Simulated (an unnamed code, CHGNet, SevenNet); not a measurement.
## Ladder of methods for the elastic constant C44 of graphite

Reference value: 5 ± 3 GPa (measured, temperature not stated, no zero-point or thermal correction, our sources range from 4.00 to 5.05; as tabulated in Savini et al. (2010), arXiv:1008.3639).

### Question
What do CHGNet-r²SCAN, SevenNet-l3i5, LDA, PBE, PBEsol, PBE-D3(BJ), PBE-D4, rVV10, r²SCAN, r²SCAN-D4, r²SCAN+rVV10 give, and how far is each from the reference?

### Answer

```json
[
 {"level (code)": "CHGNet-r²SCAN", "value (GPa)": "2.69", "cell (Å³/atom)": "9.28", "difference (%)": "-46"},
 {"level (code)": "SevenNet-l3i5", "value (GPa)": "1.27", "cell (Å³/atom)": "10.63", "difference (%)": "-75"},
 {"level (code)": "LDA (unnamed code)", "value (GPa)": "4.32", "cell (Å³/atom)": "8.61", "difference (%)": "-13.6"},
 {"level (code)": "PBE (unnamed code)", "value (GPa)": "0.15", "cell (Å³/atom)": "11.49", "difference (%)": "-97"},
 {"level (code)": "PBEsol (unnamed code)", "value (GPa)": "1.59", "cell (Å³/atom)": "9.53", "difference (%)": "-68"},
 {"level (code)": "PBE-D3(BJ) (unnamed code)", "value (GPa)": "3.59", "cell (Å³/atom)": "8.87", "difference (%)": "-28"},
 {"level (code)": "PBE-D4 (unnamed code)", "value (GPa)": "4.05", "cell (Å³/atom)": "8.73", "difference (%)": "-19.0"},
 {"level (code)": "rVV10 (unnamed code)", "value (GPa)": "3.86", "cell (Å³/atom)": "8.89", "difference (%)": "-23"},
 {"level (code)": "r²SCAN (unnamed code)", "value (GPa)": "2.54", "cell (Å³/atom)": "9.22", "difference (%)": "-49"},
 {"level (code)": "r²SCAN-D4 (unnamed code)", "value (GPa)": "4.02", "cell (Å³/atom)": "8.80", "difference (%)": "-19.6"},
 {"level (code)": "r²SCAN+rVV10 (unnamed code)", "value (GPa)": "4.65", "cell (Å³/atom)": "8.72", "difference (%)": "-7.0"}
]
```

The levels aren't ranked against this reference (sources at odds).

The measured value isn't corrected to a static lattice, so vibrations enter the comparison. A static lattice is as a rule stiffer than a warm one, by over a tenth in soft solids.  SevenNet-l3i5: it is trained on PBE data, which lack dispersion, and like PBE it sets the layers too far apart. LDA: LDA has no dispersion term either, though it tends to give short spacings of layers, chains or molecules. PBE, PBEsol, r²SCAN: the cell comes from a level without a dispersion term, which matters for the spacing of layers, chains or molecules. PBE-D3(BJ), PBE-D4, r²SCAN-D4: the dispersion coefficients are held fixed in the derivatives. Each level is taken at its own relaxed cell. Cutoffs differ between the levels. The unnamed code's density-functional and Hartree–Fock values are scalar-relativistic unless marked +SOC, with PAW data made under PBE.

Machine-learned potentials (CHGNet-r²SCAN, SevenNet-l3i5) are trained on DFT data: a solid inside that data is no test of them.

Differences are worked out from the printed values.

The unnamed code is a program for electronic structure.
